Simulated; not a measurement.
**NaS+ (triplet): inputs that go wrong at distance S1–Na2 = 2.321 Å**

3 inputs are run for NaS+ (triplet) as typed; the log has to tell whether the result can be used and what must change.

Computed with an electronic-structure code, Gaussian basis. Level: the settings change from run to run.

61 further runs of the same task are left out: 46 for a known fault of the program, 12 that didn't finish, 3 set aside as unsound or not needed.

### 1 What is computed

The geometry derives from a PBE0/def2-TZVP stationary point (not a proven minimum). One bond is set to the value named and the two fragments are kept rigid.

2 atoms, charge 1, spin multiplicity 3.

Atoms are counted from 1 here; the program's logs count them from 0.

Bond lengths: S1–Na2 2.321 Å.

### 2 Input 1

in.yaml

```yaml
crystal:
  periodic: [false, false, false]
  atoms:
    - {symbol: S, position_ang: [0.000000, 0.000000, 0.000000]}
    - {symbol: Na, position_ang: [0.000000, 0.000000, 2.321000]}
basis:
  gaussian: {orbitals: "6-31G*"}
total_charge: 1
magnetization: {spin_polarized: false, initial_magnetization: 2}
correlation: {active_space: {window: {electrons: 4, orbitals: 4}, states: [{multiplicity: 3, weights: [-1, 1]}]}}
```

The run is started by

```console
dft run in.yaml --threads 1 --pin off --events-out ev --progress --plain --max-ram 2393MiB
```

What it wrote:

```text
Error: set 0 asks for 2 states and needs as many positive weights; it has [-1.0, 1.0]
```

Wall time 0.03 s (1 thread of Arm Neoverse V1, shared host).

What is wrong: The run was refused. The list of states asked for (weights, spin or count) can't be met. Fix: mend what the message names.

### 3 Input 2

in.yaml

```yaml
crystal:
  periodic: [false, false, false]
  atoms:
    - {symbol: S, position_ang: [0.000000, 0.000000, 0.000000]}
    - {symbol: Na, position_ang: [0.000000, 0.000000, 2.321000]}
basis:
  gaussian: {orbitals: def2-SVPD}
total_charge: 1
magnetization: {spin_polarized: false, initial_magnetization: 2}
correlation: {active_space: {ras: {orbitals: [6, 2, 31], electrons: 15, max_holes: 2, max_particles: 2}, fixed_orbitals: true}}
output: {forces: true}
```

Same command.

What it wrote:

```text
Functional definition: HF
  name "HF"
  cite "Fock, Z. Phys. 61, 126 (1930) doi:10.1007/BF01340294"
  parent pbe
  exchange = exact_x
  correlation = 0
404 factors; integrals over basis functions are off by at most 6.0e-4 eV
mean field evaluation 1: about -15210.1458 eV, gradient 1.1e1 eV
mean field evaluation 2: about -15210.1753 eV, gradient 1.1e1 eV
mean field evaluation 4: about -15210.5204 eV, gradient 4.1e-1 eV
mean field evaluation 8: about -15210.5228 eV, gradient 2.4e-5 eV
mean field evaluation 16: about -15210.0415 eV, gradient 8.2e-2 eV
mean field evaluation 32: about -15210.5227 eV, gradient 4.5e-2 eV
mean field evaluation 64: about -15210.0418 eV, gradient 4.1e-4 eV
mean field -15210.52276990 eV, -558.9764017313 hartree, gradient 7.3e-7 eV, S^2 2.000000; 9 other end points of the search recorded, 0 dependent functions left out
reference -15210.52276990 eV, -558.9764017313 hartree; 14, 12 occupied and 31, 33 virtual orbitals, 404 factors
Error: 15 electrons in 39 orbitals form no window around the highest filled level of the reference
```

Wall time 0.54 s (1 thread of Arm Neoverse V1, shared host).

What is wrong: The run stopped with an error. The electron count of the restricted space is wrong. To mend it, count the correlated electrons again.

### 4 Input 3

in.yaml

```yaml
crystal:
  periodic: [false, false, false]
  atoms:
    - {symbol: S, position_ang: [0.000000, 0.000000, 0.000000]}
    - {symbol: Na, position_ang: [0.000000, 0.000000, 2.321000]}
basis:
  gaussian: {orbitals: "6-31++G**"}
total_charge: 1
magnetization: {spin_polarized: false, initial_magnetization: 2}
correlation: {method: qcisd_t, electrons: outside_noble_gas}
```

The command is unchanged.

What it wrote:

```text
Error: YAML parse error: error: line 10 column 23: unknown variant `qcisd_t`, expected one of mp2, rpa, ccsd, ccsd_t, bccd, bccd_t, ccsdt, ccsdt_q, ccsdt_q_b, ccsdtq, fci, sc_nevpt2, fic_nevpt4_sd, fic_mrcisd_q, fic_mrcisd_q_relaxed
  --> <input>:10:23
   |
 8 | total_charge: 1
 9 | magnetization: {spin_polarized: false, initial_magnetization: 2}
10 | correlation: {method: qcisd_t, electrons: outside_noble_gas}
   |                       ^ unknown variant `qcisd_t`, expected one of mp2, rpa, ccsd, ccsd_t, bccd, bccd_t, ccsdt, ccsdt_q, ccsdt_q_b, ccsdtq, fci, sc_nevpt2, fic_nevpt4_sd, fic_mrcisd_q, fic_mrcisd_q_relaxed
```

Wall time 0.03 s (1 thread of Arm Neoverse V1, shared host).

What is wrong: The run was refused. The method's name isn't one that the program knows. To mend it, name one from the list in the message.

### 5 Summary

| input | level | ended | cause | time |
| --- | --- | --- | --- | --- |
| 1 | CASSCF(4,4)/6-31G* | refused | the list of states asked for (weights, spin or count) can't be met | 0.03 s |
| 2 | CISD/def2-SVPD | stopped by an error | the electron count of the restricted space is wrong | 0.54 s |
| 3 | 'qcisd_t'/6-31++G** | refused | the method's name isn't one that the program knows | 0.03 s |

2 refused, 1 stopped by an error.
